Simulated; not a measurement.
Lattice thermal conductivity (direction average) of zinc blende GaP from the linearised phonon Boltzmann equation (three-phonon plus isotope scattering), PBEsol; third-order constants from a 54-atom supercell out to 5.0 Å, harmonic mesh 6×6×6, k mesh 6×6×6, scattering mesh 17×17×17. Dynamical quadrupoles are not included in the interpolation of the phonons between the solved wave vectors. Unless called populations, κ holds the coherence term between modes besides the Boltzmann populations.

| T (K) | κ (W/m/K) |
|---|---|
| 200 | 206 |
| 250 | 162 |
| 300 | 135 |
| 400 | 102 |
| 500 | 81.9 |
| 600 | ? |
| 800 | 52.3 |
| 1000 | 42.3 |

**Question.** Fit a power law y = A x^b to κ (y) against T (x) over the rows shown, predict the withheld row, and say how far to trust it.

**Answer.** With u = ln x and v = ln y, the means are 6.046 and 4.579, Σ(u−ū)(v−v̄) = -2.086 and Σ(u−ū)² = 2.133, so the slope is -0.978 and the intercept 10.49. The largest residual of the fit is 3.6. At x = 600 it predicts 69.1; the computed value is 68.9, so the interpolation misses by +0.2 (+0.3 %). The form of the fit is imposed, not derived, and one withheld row is a single test of it.

Computed at 300 K against measurement: lattice thermal conductivity 135 computed, 100 measured W/(m K) (+35 %; Cormac Toher, Corey Oses, Jose J. Plata et al., Physical Review Materials (2017), arXiv:1611.05714).  

Supercell, cutoff and meshes were set by a common rule and not converged for this crystal in particular.

No phase change or melting is allowed for: the numbers belong to this structure as given.

The PAW data sets were generated under PBE and serve the other functionals too.
